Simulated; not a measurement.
With PBEsol (plane waves, PAW), Ge in the diamond structure (Fd-3m) relaxes to a = 5.676 Å. Ge has 4 nearest neighbours from 2.46 Å (tetrahedral).

Electronic character: no gap, with almost no states at the Fermi level (zero-gap or semimetallic).

Measured, for comparison: gap (eV) 0.79 [static lattice; as given in Anna Miglio, Véronique Brousseau-Couture, Emile Godbout et al., npj Computational Materials (2020), arXiv:2011.12765] against 0.00 (no spin–orbit coupling); a (Å) 5.644 [static lattice; 0 K; as given in Daniel Mejia-Rodriguez, S. B. Trickey, Physical review. B. (2018), arXiv:1807.09216] against 5.676. The calculation is for a static lattice.

The PBEsol relaxation kept the symmetry of its start. Spin–orbit coupling is left out wherever it is not named.

Potentials: the later of the program's two PAW sets.
